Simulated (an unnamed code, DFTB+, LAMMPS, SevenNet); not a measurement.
## How well does each level of theory give the elastic constant C11 of 2H MoS2?

Reference value: 238 GPa (measured, temperature not stated, not corrected to a static lattice; as tabulated in Guerrero et al. (2021), arXiv:2010.02198).

```
level (code)               value (GPa)  cell (Å³/atom)  difference (%)
-------------------------  -----------  --------------  --------------
REBO MoS.rebomos (LAMMPS)          255           17.62            +7.1
DFTB cp2k-nonscc (DFTB+)           237           20.46            -0.4
SevenNet-l3i5                      155           21.52             -35
LDA (unnamed code)                       243           16.99            +2.1
PBE (unnamed code)                       178           21.66             -25
PBE-D4 (unnamed code)                    229           17.46            -3.8
r²SCAN+rVV10 (unnamed code)              232           18.07            -2.5
```

The reference's temperature isn't stated, so close values are not ranked against it. Off by more than 25 %, or 35 % on the side where a correction would as a rule narrow the miss (bounds picked here): SevenNet-l3i5 (-35 %), PBE (-25 %).

The measured value isn't corrected to a static lattice, so vibrations enter the comparison. A static lattice is as a rule stiffer than a warm one, by over a tenth in soft solids. The crystal itself was run without spin with LDA, PBE, PBE-D4, r²SCAN+rVV10; a magnetic state was not tried in these runs. DFTB cp2k-nonscc: this tight-binding set is not self-consistent in the charges and was run without a dispersion term. Its cell is far larger than those of PBE-D4 and r²SCAN+rVV10, so its close C11 is no sign that it describes the crystal well. SevenNet-l3i5: it is trained on PBE data without a dispersion term, and its cell is nearly as large as PBE's, with the layers too far apart. LDA: LDA has no dispersion term either, though it tends to give short spacings of layers, chains or molecules. PBE: the cell comes from a level without a dispersion term, which matters for the spacing of layers, chains or molecules. PBE-D4: the dispersion coefficients are held fixed in the derivatives. Each level is taken at its own relaxed cell. Cutoffs differ between the levels. The unnamed code's density-functional and Hartree–Fock values are scalar-relativistic unless marked +SOC, with PAW data made under PBE.

Empirical potentials (REBO MoS.rebomos) are fitted to chosen data: where that held the value shown, agreement is built in, and what lay outside the fit can be far off. Machine-learned potentials (SevenNet-l3i5) are trained on DFT data: a solid inside that data is no test of them.

Differences are worked out from the printed values.

The unnamed code is an electronic-structure program.
